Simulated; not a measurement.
# Al₂H₂ (triplet): trial inputs and their diagnosis at distance Al1–H3 = 1.712 Å

2 inputs are run for Al₂H₂ (triplet) as typed; the log has to tell whether the result can be used and what must change.

The runs use an electronic-structure code, Gaussian basis; the settings change from run to run.

15 further runs of the same task are left out: 9 that didn't finish, 6 set aside as unsound or not needed.

## (1) The system

The geometry derives from a PBE0/def2-TZVP stationary point (not a proven minimum). One bond is set to the value named and the two fragments are kept rigid.

4 atoms, charge 0, spin multiplicity 3.

Atoms are counted from 1 here; the program's logs count them from 0.

Bond lengths: Al1–Al2 2.300 Å, Al1–H3 1.712 Å, Al2–H4 1.575 Å. Angles: Al2–Al1–H3 180.0°, Al1–Al2–H4 180.0°.

## (2) Try 1

Input file in.yaml:

```yaml
crystal:
  periodic: [false, false, false]
  atoms:
    - {symbol: Al, position_ang: [0.000000, 0.000000, 1.115642]}
    - {symbol: Al, position_ang: [0.000000, 0.000000, -1.184370]}
    - {symbol: H, position_ang: [0.000000, 0.000000, 2.827642]}
    - {symbol: H, position_ang: [0.000000, 0.000000, -2.758913]}
basis:
  gaussian: {orbitals: def2-SVP}
magnetization: {spin_polarized: false, initial_magnetization: 2}
correlation: {active_space: {window: {electrons: 4, orbitals: 4}, places: [1, 2]}}
```

The run is started by

```
dft run in.yaml --threads 1 --pin off --events-out ev --progress --plain --max-ram 2393MiB
```

Standard output:

```text
Error: invalid value for `correlation.active_space`: name one of window, places and ras
```

Run time: 0.03 s. Hardware: 1 thread of Arm Neoverse V2, shared host.

Diagnosis: The run was refused. The active space is defined twice. Cure: keep one definition.

## (3) Try 2

Input file in.yaml:

```yaml
crystal:
  periodic: [false, false, false]
  atoms:
    - {symbol: Al, position_ang: [0.000000, 0.000000, 1.115642]}
    - {symbol: Al, position_ang: [0.000000, 0.000000, -1.184370]}
    - {symbol: H, position_ang: [0.000000, 0.000000, 2.827642]}
    - {symbol: H, position_ang: [0.000000, 0.000000, -2.758913]}
basis:
  gaussian: {orbitals: 6-31G}
magnetization: {spin_polarized: false, initial_magnetization: 2}
correlation: {method: mp2, frozen_orbitals: {Al: 20}}
output: {forces: true}
```

Launched as before.

Standard output:

```text
Functional definition: HF
  name "HF"
  cite "Fock, Z. Phys. 61, 126 (1930) doi:10.1007/BF01340294"
  parent pbe
  exchange = exact_x
  correlation = 0
Error: "frozen_orbitals" has no count for H
```

Wall time 0.03 s (1 thread of Arm Neoverse V2, shared host).

Diagnosis: The run was refused. The frozen-orbital counts are incomplete or too large. Fix: leave frozen_orbitals out, or give each element a count that its core has.

## (4) How the runs ended

```tsv
try	level	ended	cause	time
1	CASSCF(4,4)/def2-SVP	refused	the active space is defined twice	0.03 s
2	MP2 on ROHF/6-31G	refused	the frozen-orbital counts are incomplete or too large	0.03 s
```

2 refused.
